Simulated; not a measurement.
In plane-wave PAW PBE, La$_{2}$O$_{3}$ in the La2O3 or Ni2Al3 type structure (P-3m1) relaxes to a = 3.940 Å, c = 6.188 Å. O on 1a has 6 nearest neighbours from 2.74 Å (octahedral); O on 2d has 4 nearest neighbours from 2.37 Å (tetrahedral). Against the elements it lies at -3.38 eV/atom, with no fitted shifts.

The Kohn–Sham gap is 3.83 eV (indirect). The valence maximum lies on the H–A line, 26 % of the way from H and the conduction minimum at M (3 equivalent valleys). Electrons at the band edge weigh 0.74, 2.4, 4.5 mₑ (principal values). The hole mass is 1.3, 1.4, 5.0 mₑ (principal values).

The bulk modulus is 108 GPa.

Measured, for comparison: gap (eV) 5.50 [optical gap; temperature not stated; phase assumed; as given in arXiv:1208.0503] against 3.83 (no spin–orbit coupling); a (Å) 3.934 [room temperature; 300 K; as given in Juan A. Santana, Jaron T. Krogel, Paul R. C. Kent et al., The Journal of Chemical Physics (2016), arXiv:1608.06321] against 3.940; c (Å) 6.130 [temperature not stated; as given in arXiv:1107.4261] against 6.188. The calculation is for a static lattice.

Symmetry was held in the PBE relaxation. The references are the lowest solids computed at this level, not always the standard phases (solids in place of the gases). Scalar-relativistic: spin–orbit coupling is off unless named, which matters more the heavier the elements.

Potentials: the later of the program's two PAW sets.
